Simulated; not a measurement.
# NS (doublet): correlated methods under varied settings at distance N1–S2 = 2.400 Å

Aim: run NS (doublet) at one geometry under a spread of methods and options, and see what each costs and gives.

Method: the settings change from run to run; program: unnamed code, Gaussian basis.

27 further runs of the same task are left out: 7 for a known fault of the program, 17 that didn't finish, 3 set aside as unsound or not needed.

## Step 1: The system

The geometry derives from a PBE0/def2-TZVP stationary point (not a proven minimum). One bond is set to the value named and the two fragments are kept rigid.

2 atoms, charge 0, spin multiplicity 2.

Atoms are counted from 1 here; the program's logs count them from 0.

No contacts short enough for the rule that draws bonds.

## Step 2: CASSCF(1,7)/6-31G

File in.yaml:

```yaml
crystal:
  periodic: [false, false, false]
  atoms:
    - {symbol: N, position_ang: [0.000000, 0.000000, 0.000000]}
    - {symbol: S, position_ang: [0.000000, 0.000000, 2.400000]}
basis:
  gaussian: {orbitals: 6-31G}
magnetization: {spin_polarized: false, initial_magnetization: 1}
correlation: {active_space: {window: {electrons: 1, orbitals: 7}}}
```

The run is started by

```
$ dft run in.yaml --threads 1 --pin off --events-out ev --progress --plain --max-ram 2393MiB
```

Output:

```text
Functional definition: HF
  name "HF"
  cite "Fock, Z. Phys. 61, 126 (1930) doi:10.1007/BF01340294"
  parent pbe
  exchange = exact_x
  correlation = 0
272 factors; integrals over basis functions are off by at most 1.9e-4 eV
mean field evaluation 1: about -12284.8472 eV, gradient 3.1e1 eV
mean field evaluation 2: about -12284.8938 eV, gradient 3.0e1 eV
mean field evaluation 4: about -12288.3964 eV, gradient 4.4e0 eV
mean field evaluation 8: about -12289.5514 eV, gradient 4.4e0 eV
mean field evaluation 16: about -12290.5294 eV, gradient 1.1e-1 eV
mean field evaluation 32: about -12290.0708 eV, gradient 2.6e-3 eV
mean field evaluation 64: about -12290.5294 eV, gradient 1.6e-4 eV
mean field evaluation 96: about -12285.2278 eV, gradient 2.2e1 eV
mean field evaluation 128: about -12290.5261 eV, gradient 2.7e-1 eV
mean field evaluation 160: about -12290.0213 eV, gradient 2.7e-1 eV
mean field evaluation 192: about -12287.5563 eV, gradient 1.0e1 eV
mean field evaluation 224: about -12287.6200 eV, gradient 2.4e0 eV
mean field evaluation 256: about -12290.0220 eV, gradient 1.5e-4 eV
mean field evaluation 288: about -12290.0708 eV, gradient 2.2e-6 eV
mean field -12290.52944256 eV, -451.6686261942 hartree, gradient 1.7e-6 eV, S^2 0.750000; 17 other end points of the search recorded, 0 dependent functions left out
reference -12290.52944256 eV, -451.6686261942 hartree; 12, 11 occupied and 10, 11 virtual orbitals, 272 factors
state -12290.52944256 eV, -451.6686261942 hartree
Total energy: -12290.52944256 eV, -451.6686261942 hartree
```

It took 1.3 s on 1 thread of Intel Xeon Platinum 8488C, shared host.

From the report: 7 determinants; active occupations 1.00, 0.00, 0.00, 0.00, 0.00, 0.00, 0.00. With so small a space the active step adds no correlation: the energy is the mean field's.

## Step 3: CISD/cc-pVDZ

File in.yaml:

```yaml
crystal:
  periodic: [false, false, false]
  atoms:
    - {symbol: N, position_ang: [0.000000, 0.000000, 0.000000]}
    - {symbol: S, position_ang: [0.000000, 0.000000, 2.400000]}
basis:
  gaussian: {orbitals: cc-pVDZ}
magnetization: {spin_polarized: false, initial_magnetization: 1}
hamiltonian: {pseudopotentials: {relativity: scalar}}
correlation: {active_space: {ras: {orbitals: [5, 1, 20], electrons: 11, max_holes: 2, max_particles: 2}, fixed_orbitals: true}}
accuracy: high
output: {forces: true}
```

The command is unchanged.

Output, cut to the lines that bear on the results:

```text
Functional definition: HF
  name "HF"
  cite "Fock, Z. Phys. 61, 126 (1930) doi:10.1007/BF01340294"
  parent pbe
[...]
596 factors; integrals over basis functions are off by at most 3.1e-9 eV
[...]
mean field -12318.30340092 eV, -452.6893003379 hartree, gradient 3.2e-8 eV, S^2 0.750000; 19 other end points of the search recorded, 0 dependent functions left out
reference -12318.30340092 eV, -452.6893003379 hartree; 12, 11 occupied and 20, 21 virtual orbitals, 596 factors
state -12325.24184110 eV, -452.9442833113 hartree
[...]
Total energy: -12325.24184110 eV, -452.9442833113 hartree
Relativity: scalar
Atom 0 at     0.000000     0.000000     0.000000 Å, force    -0.000000     0.000000     5.140792 eV/Å
Atom 1 at     0.000000     0.000000     2.400000 Å, force     0.000000    -0.000000    -5.140792 eV/Å
Dipole moment:     0.000000    -0.000000    -0.040474 e Å
```

Wall time 2.9 s (1 thread of Intel Xeon Platinum 8488C, shared host).

From the report: 7,006 determinants.

## Step 4: CASSCF(11,7)/cc-pVDZ

File in.yaml:

```yaml
crystal:
  periodic: [false, false, false]
  atoms:
    - {symbol: N, position_ang: [0.000000, 0.000000, 0.000000]}
    - {symbol: S, position_ang: [0.000000, 0.000000, 2.400000]}
basis:
  gaussian: {orbitals: cc-pVDZ}
magnetization: {spin_polarized: false, initial_magnetization: 1}
correlation: {active_space: {window: {electrons: 11, orbitals: 7}}}
output: {forces: true}
```

Same command.

Output, cut to the lines that bear on the results:

```text
Functional definition: HF
  name "HF"
  cite "Fock, Z. Phys. 61, 126 (1930) doi:10.1007/BF01340294"
  parent pbe
[...]
330 factors; integrals over basis functions are off by at most 7.0e-4 eV
[...]
mean field -12291.41113267 eV, -451.7010277078 hartree, gradient 5.1e-6 eV, S^2 0.750000; 19 other end points of the search recorded, 0 dependent functions left out
reference -12291.41113267 eV, -451.7010277078 hartree; 12, 11 occupied and 20, 21 virtual orbitals, 330 factors
state -12294.11765400 eV, -451.8004905324 hartree
[...]
Total energy: -12294.11765400 eV, -451.8004905324 hartree
Atom 0 at     0.000000     0.000000     0.000000 Å, force    -0.000000    -0.000000     4.278084 eV/Å
Atom 1 at     0.000000     0.000000     2.400000 Å, force    -0.000000     0.000000    -4.278084 eV/Å
Dipole moment:     0.000000    -0.000000    -0.036590 e Å
```

It took 1.9 s on 1 thread of Intel Xeon Platinum 8488C, shared host.

From the report: 147 determinants; active occupations 2.00, 2.00, 2.00, 2.00, 1.21, 1.00, 0.79.

## Step 5: HF/6-31++G**

File in.yaml:

```yaml
crystal:
  periodic: [false, false, false]
  atoms:
    - {symbol: N, position_ang: [0.000000, 0.000000, 0.000000]}
    - {symbol: S, position_ang: [0.000000, 0.000000, 2.400000]}
basis:
  gaussian: {orbitals: "6-31++G**"}
magnetization: {spin_polarized: false, initial_magnetization: 1}
hamiltonian: {xc: hf}
output: {orbitals: {seedname: orbitals}}
```

Launched as before.

Output, cut to the lines that bear on the results:

```text
Functional definition: HF
  name "HF"
  cite "Fock, Z. Phys. 61, 126 (1930) doi:10.1007/BF01340294"
  parent pbe
[...]
365 factors; integrals over basis functions are off by at most 3.0e-4 eV
[...]
mean field -12290.74374791 eV, -451.6765017702 hartree, gradient 2.4e-5 eV, S^2 0.750000; 6 other end points of the search recorded, 0 dependent functions left out
reference -12290.74374791 eV, -451.6765017702 hartree; 12, 11 occupied and 30, 31 virtual orbitals, 365 factors
Total energy: -12290.74374791 eV, -451.6765017702 hartree
```

Wall time 0.84 s (1 thread of Intel Xeon Platinum 8488C, shared host).

## Step 6: CASCI(3,2)/cc-pVDZ

File in.yaml:

```yaml
crystal:
  periodic: [false, false, false]
  atoms:
    - {symbol: N, position_ang: [0.000000, 0.000000, 0.000000]}
    - {symbol: S, position_ang: [0.000000, 0.000000, 2.400000]}
basis:
  gaussian: {orbitals: cc-pVDZ}
magnetization: {spin_polarized: false, initial_magnetization: 1}
correlation: {active_space: {window: {electrons: 3, orbitals: 2}, fixed_orbitals: true}}
accuracy: high
output: {forces: true}
```

The command is unchanged.

Output, cut to the lines that bear on the results:

```text
Functional definition: HF
  name "HF"
  cite "Fock, Z. Phys. 61, 126 (1930) doi:10.1007/BF01340294"
  parent pbe
[...]
598 factors; integrals over basis functions are off by at most 3.1e-9 eV
[...]
mean field -12291.41120104 eV, -451.7010302204 hartree, gradient 3.4e-8 eV, S^2 0.750000; 18 other end points of the search recorded, 0 dependent functions left out
reference -12291.41120104 eV, -451.7010302204 hartree; 12, 11 occupied and 20, 21 virtual orbitals, 598 factors
state -12291.41120104 eV, -451.7010302204 hartree
[...]
Total energy: -12291.41120104 eV, -451.7010302204 hartree
Atom 0 at     0.000000     0.000000     0.000000 Å, force     0.000000     0.000000     2.393383 eV/Å
Atom 1 at     0.000000     0.000000     2.400000 Å, force    -0.000000    -0.000000    -2.393383 eV/Å
Dipole moment:     0.000000    -0.000000    -0.296483 e Å
```

Run time: 1.4 s. Hardware: 1 thread of Intel Xeon Platinum 8488C, shared host.

From the report: 1 determinant; active occupations 2.00, 1.00. With so small a space the active step adds no correlation: the energy is the mean field's.

## Step 7: CASCI(5,7)/cc-pVDZ

File in.yaml:

```yaml
crystal:
  periodic: [false, false, false]
  atoms:
    - {symbol: N, position_ang: [0.000000, 0.000000, 0.000000]}
    - {symbol: S, position_ang: [0.000000, 0.000000, 2.400000]}
basis:
  gaussian: {orbitals: cc-pVDZ}
magnetization: {spin_polarized: false, initial_magnetization: 1}
correlation: {active_space: {window: {electrons: 5, orbitals: 7}, fixed_orbitals: true}}
```

Launched as before.

Output, cut to the lines that bear on the results:

```text
Functional definition: HF
  name "HF"
  cite "Fock, Z. Phys. 61, 126 (1930) doi:10.1007/BF01340294"
  parent pbe
[...]
330 factors; integrals over basis functions are off by at most 7.0e-4 eV
[...]
mean field -12291.41113267 eV, -451.7010277078 hartree, gradient 5.1e-6 eV, S^2 0.750000; 19 other end points of the search recorded, 0 dependent functions left out
reference -12291.41113267 eV, -451.7010277078 hartree; 12, 11 occupied and 20, 21 virtual orbitals, 330 factors
state -12291.93854420 eV, -451.7204097243 hartree
Total energy: -12291.93854420 eV, -451.7204097243 hartree
```

Run time: 0.93 s. Hardware: 1 thread of Intel Xeon Platinum 8488C, shared host.

From the report: 186 determinants; active occupations 1.88, 1.37, 1.00, 0.62, 0.12, 0.00, 0.00.

## Step 8: CASSCF(3,10)/6-31G

File in.yaml:

```yaml
crystal:
  periodic: [false, false, false]
  atoms:
    - {symbol: N, position_ang: [0.000000, 0.000000, 0.000000]}
    - {symbol: S, position_ang: [0.000000, 0.000000, 2.400000]}
basis:
  gaussian: {orbitals: 6-31G}
magnetization: {spin_polarized: false, initial_magnetization: 1}
correlation: {active_space: {window: {electrons: 3, orbitals: 10}}}
accuracy: high
```

The command is unchanged.

Output, cut to the lines that bear on the results:

```text
Functional definition: HF
  name "HF"
  cite "Fock, Z. Phys. 61, 126 (1930) doi:10.1007/BF01340294"
  parent pbe
[...]
448 factors; integrals over basis functions are off by at most 3.1e-9 eV
[...]
mean field -12290.52961354 eV, -451.6686324773 hartree, gradient 1.9e-8 eV, S^2 0.750000; 18 other end points of the search recorded, 0 dependent functions left out
reference -12290.52961354 eV, -451.6686324773 hartree; 12, 11 occupied and 10, 11 virtual orbitals, 448 factors
state -12293.25115902 eV, -451.7686474291 hartree
the orbitals are reached from a further start. From the first start the search ends at -12291.51303544 eV, -451.7047725656 hartree
Total energy: -12293.25115902 eV, -451.7686474291 hartree
```

Wall time 12 s (1 thread of Intel Xeon Platinum 8488C, shared host).

From the report: 450 determinants; active occupations 1.21, 1.00, 0.79, 0.00, 0.00, 0.00, 0.00, 0.00, 0.00, 0.00.

## Step 9: BCCD on ROHF/aug-cc-pVDZ

File in.yaml:

```yaml
crystal:
  periodic: [false, false, false]
  atoms:
    - {symbol: N, position_ang: [0.000000, 0.000000, 0.000000]}
    - {symbol: S, position_ang: [0.000000, 0.000000, 2.400000]}
basis:
  gaussian: {orbitals: aug-cc-pVDZ}
magnetization: {spin_polarized: false, initial_magnetization: 1}
correlation: {method: bccd, electrons: outside_noble_gas}
scf: {lower_state_search: light}
output: {forces: true}
```

Launched as before.

Output, cut to the lines that bear on the results:

```text
Functional definition: HF
  name "HF"
  cite "Fock, Z. Phys. 61, 126 (1930) doi:10.1007/BF01340294"
  parent pbe
[...]
510 factors; integrals over basis functions are off by at most 7.2e-4 eV
[...]
mean field -12291.58682046 eV, -451.7074841152 hartree, gradient 2.6e-6 eV, S^2 0.750000; 21 other end points of the search recorded, 0 dependent functions left out
[...]
determinant -12291.58682046 eV, -451.7074841152 hartree, with singles and doubles -12298.58985244 eV, -451.9648407934 hartree
determinant -12291.46123975 eV, -451.7028691093 hartree, with singles and doubles -12299.93878928 eV, -452.0144133081 hartree
determinant -12291.20705770 eV, -451.6935280909 hartree, with singles and doubles -12299.47519503 eV, -451.9973765335 hartree
determinant -12291.09193056 eV, -451.6892972468 hartree, with singles and doubles -12297.96419066 eV, -451.9418481473 hartree
[...]
determinant -12290.17348390 eV, -451.6555449544 hartree, with singles and doubles -12302.04456255 eV, -452.0917990483 hartree
unrestricted determinant -12296.48201664 eV, -451.8873792566 hartree, S^2 2.5677
6 core orbitals not correlated: weight in the atoms' cores, before any rotation towards them, 1.000 or more for the frozen orbitals, at most 0.000 for the correlated occupied ones
reference -12290.17348390 eV, -451.6555449544 hartree; 6, 5 occupied and 38, 39 virtual orbitals, 510 factors
second order -11.44510465 eV of doubles, -0.10033624 eV of singles
cycle   1  -12.25128885 eV  change   -3.8e-1 eV  update   1.3e-1
[...]
cycle  27  -12.26016381 eV  change    7.9e-6 eV  update   4.9e-7
WARN: these amplitudes may be one of several solutions (largest doubles amplitude 0.09, level shift 5.94 eV)
[...]
Total energy: -12302.43364771 eV, -452.1060976642 hartree
Atom 0 at     0.000000     0.000000     0.000000 Å, force     0.000000    -0.000000     1.273815 eV/Å
Atom 1 at     0.000000     0.000000     2.400000 Å, force    -0.000000     0.000000    -1.273815 eV/Å
Dipole moment:     0.000000     0.000000     0.007147 e Å
```

Run time: 17 s. Hardware: 1 thread of Intel Xeon Platinum 8488C, shared host; peak memory 0.27 GiB.

From the report: correlation -12.2602 eV; largest double amplitude 0.09. The report flags that the cluster equations may have other roots.

## Step 10: BCCD(T) on ROHF/6-31G*

File in.yaml:

```yaml
crystal:
  periodic: [false, false, false]
  atoms:
    - {symbol: N, position_ang: [0.000000, 0.000000, 0.000000]}
    - {symbol: S, position_ang: [0.000000, 0.000000, 2.400000]}
basis:
  gaussian: {orbitals: "6-31G*"}
magnetization: {spin_polarized: false, initial_magnetization: 1}
hamiltonian: {pseudopotentials: {relativity: scalar}}
correlation: {method: bccd_t, electrons: all}
output: {forces: true}
```

Launched as before.

Output, cut to the lines that bear on the results:

```text
Functional definition: HF
  name "HF"
  cite "Fock, Z. Phys. 61, 126 (1930) doi:10.1007/BF01340294"
  parent pbe
[...]
303 factors; integrals over basis functions are off by at most 2.9e-4 eV
[...]
mean field -12317.66619718 eV, -452.6658835322 hartree, gradient 2.6e-6 eV, S^2 0.750000; 26 other end points of the search recorded, 0 dependent functions left out
[...]
determinant -12317.66619718 eV, -452.6658835322 hartree, with singles and doubles -12324.11009914 eV, -452.9026925615 hartree
determinant -12317.51599173 eV, -452.6603635838 hartree, with singles and doubles -12325.68417959 eV, -452.9605389511 hartree
determinant -12317.27101007 eV, -452.6513606740 hartree, with singles and doubles -12325.26178607 eV, -452.9450162755 hartree
determinant -12317.13598315 eV, -452.6463985261 hartree, with singles and doubles -12323.53292964 eV, -452.8814819737 hartree
[...]
determinant -12313.83339522 eV, -452.5250306584 hartree, with singles and doubles -12325.05020789 eV, -452.9372409210 hartree
[...]
unrestricted determinant -12322.64023057 eV, -452.8486758881 hartree, S^2 2.5676
reference -12316.12705544 eV, -452.6093211167 hartree; 12, 11 occupied and 22, 23 virtual orbitals, 303 factors
second order -11.47596558 eV of doubles, -0.09838082 eV of singles
cycle   1  -12.27978943 eV  change   -4.4e-1 eV  update   1.2e-1
[...]
cycle  26  -12.20076096 eV  change    8.1e-6 eV  update   9.3e-7
perturbative correction -0.17100831 eV, -0.0062844395 hartree
WARN: these amplitudes may be one of several solutions (largest doubles amplitude 0.15, level shift 6.96 eV)
[...]
Total energy: -12328.49882471 eV, -453.0639752515 hartree
Relativity: scalar
Atom 0 at     0.000000     0.000000     0.000000 Å, force     0.000000     0.000000     1.570955 eV/Å
Atom 1 at     0.000000     0.000000     2.400000 Å, force     0.000000    -0.000000    -1.570955 eV/Å
Dipole moment:    -0.000000    -0.000000     0.017135 e Å
```

Wall time 18 s (1 thread of Intel Xeon Platinum 8488C, shared host).

From the report: correlation -12.3718 eV; largest double amplitude 0.15. The report flags that the cluster equations may have other roots.

## Step 11: The runs in one table

 † marks a result that the program doubts.

```
                                    level         correlated  functions  energy (eV)    time
                        CASSCF(1,7)/6-31G                            22  -12290.5294   1.3 s
            CISD/cc-pVDZ (relativity set)  outside noble gas         32  -12325.2418   2.9 s
                     CASSCF(11,7)/cc-pVDZ                            32  -12294.1177   1.9 s
                             HF/6-31++G**                            42  -12290.7437  0.84 s
                       CASCI(3,2)/cc-pVDZ                            32  -12291.4112   1.4 s
                       CASCI(5,7)/cc-pVDZ                            32  -12291.9385  0.93 s
                       CASSCF(3,10)/6-31G                            22  -12293.2512    12 s
               BCCD on ROHF/aug-cc-pVDZ †  outside noble gas         50  -12302.4336    17 s
BCCD(T) on ROHF/6-31G* (relativity set) †                all         34  -12328.4988    18 s
```

## Step 12: Results

| quantity | value |
| --- | --- |
| runs | 9 |
| quickest | HF/6-31++G**, 0.84 s |
| slowest | BCCD(T) on ROHF/6-31G* (relativity set) †, 18 s |

What this shows: Total energies in different bases, with other cores or another treatment of relativity can't be set against each other. BCCD(T) on ROHF/6-31G* (relativity set) † took 21 times as long as HF/6-31++G**; the jobs differ in more than the method.
